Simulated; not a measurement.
Antifluorite Mg2Si, treated with r²SCAN0 (plane waves, PAW).

Settings: plane-wave cutoff 520 eV, 8×8×8 k mesh, Fermi–Dirac smearing 0.01 eV, scalar-relativistic PAW data made under PBE.

Response to compression and expansion:

```json
[
 {"V (Å³/atom)": "20.006", "P (GPa)": "3.45", "direct gap at Γ (eV)": "3.846", "smallest gap on the k mesh (eV)": "1.231"},
 {"V (Å³/atom)": "20.533", "P (GPa)": "1.63", "direct gap at Γ (eV)": "3.661", "smallest gap on the k mesh (eV)": "1.257"},
 {"V (Å³/atom)": "21.197", "P (GPa)": "-0.36", "direct gap at Γ (eV)": "3.437", "smallest gap on the k mesh (eV)": "1.287"},
 {"V (Å³/atom)": "21.586", "P (GPa)": "-1.39", "direct gap at Γ (eV)": "3.311", "smallest gap on the k mesh (eV)": "1.303"},
 {"V (Å³/atom)": "22.112", "P (GPa)": "-2.64", "direct gap at Γ (eV)": "3.144", "smallest gap on the k mesh (eV)": "1.323"}
]
```

The fundamental gap (1.28 eV at the equilibrium volume, on the SCF mesh) lies elsewhere than Γ–Γ.

Measured, for comparison: band gap 0.77 eV (temperature not stated, not corrected to a static lattice, indirect, Γ–X; as tabulated in Ryu et al. (2019), arXiv:1905.06140).

The program is a code for electronic structure.
